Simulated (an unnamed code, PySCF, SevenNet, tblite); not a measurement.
# Ladder of methods for the cohesive energy of zinc-blende AlSb

Reference value: 3.31 eV/atom (measured, zero-point energy (9/8 kB θD) added and atomic spin-orbit splittings removed, spin-orbit-averaged atoms; as tabulated in Paulus et al. (1996), arXiv:cond-mat/9605064).

```
level (code)              value (eV/atom)  cell (Å³/atom)
------------------------  ---------------  --------------
GFN1-xTB (tblite)                    6.31           26.01
SevenNet-l3i5 (SevenNet)              ___           30.33
LDA (unnamed code)                         3.98           28.47
BLYP (unnamed code)                         ___           31.50
PBE (PySCF)                   3.10 ± 0.05           30.43
PBE-D3(BJ) (unnamed code)                  3.55           29.06
PBE-D4 (unnamed code)                       ___           29.02
PBEsol-D3(BJ) (unnamed code)               3.89           28.30
rVV10 (unnamed code)                       3.45           30.49
r²SCAN (unnamed code)                       ___           29.46
HSE06 (unnamed code)                       3.25           29.35
PBE0 (unnamed code)                        3.25           29.29
```

Some entries are withheld; supply them.


- SevenNet-l3i5 (SevenNet), value (eV/atom): 3.12
- BLYP (unnamed code), value (eV/atom): 2.79
- PBE-D4 (unnamed code), value (eV/atom): 3.57
- r²SCAN (unnamed code), value (eV/atom): 3.34

Errors against the reference: GFN1-xTB +3.00 eV/atom, SevenNet-l3i5 -0.19 eV/atom, LDA +0.67 eV/atom, BLYP -0.52 eV/atom, PBE -0.21 eV/atom, PBE-D3(BJ) +0.24 eV/atom, PBE-D4 +0.26 eV/atom, PBEsol-D3(BJ) +0.58 eV/atom, rVV10 +0.14 eV/atom, r²SCAN +0.03 eV/atom, HSE06 -0.06 eV/atom, PBE0 -0.06 eV/atom.

Leaving aside GFN1-xTB, SevenNet-l3i5, which can be fitted to such values or carry a doubt: Nearest, and too close to rank given doubts on the reference and the settings: r²SCAN (+0.03 eV/atom), HSE06 (-0.06 eV/atom), PBE0 (-0.06 eV/atom). LDA (+0.67 eV/atom) lies farthest from it. Within 0.3 eV/atom: PBE, PBE-D3(BJ), PBE-D4, rVV10, r²SCAN, HSE06, PBE0. Of the first-principles levels, DFT without exact exchange (PBE, PBE-D3(BJ), PBE-D4, rVV10, r²SCAN) would do here.

A ± on a computed value is a rough bar: the spread of its extrapolation, a floor set from checks against published values, or a statistical error. Density-functional levels without +SOC have no spin–orbit coupling, which shifts binding energies of heavy elements. GFN1-xTB: the free atoms are run in the same model without spin. GFN1-xTB: the method was fitted mainly to molecules. GFN1-xTB: the run uses a supercell at the zone centre in place of a k mesh. SevenNet-l3i5: free atoms can lie outside what these potentials were trained on. Each level is taken at its own relaxed cell. Cutoffs and k meshes differ between the levels. The unnamed code's density-functional and Hartree–Fock values are scalar-relativistic unless marked +SOC, with PAW data made under PBE.

Machine-learned potentials (SevenNet-l3i5) are trained on DFT data, which may include these solids.

Differences are worked out from the printed values.
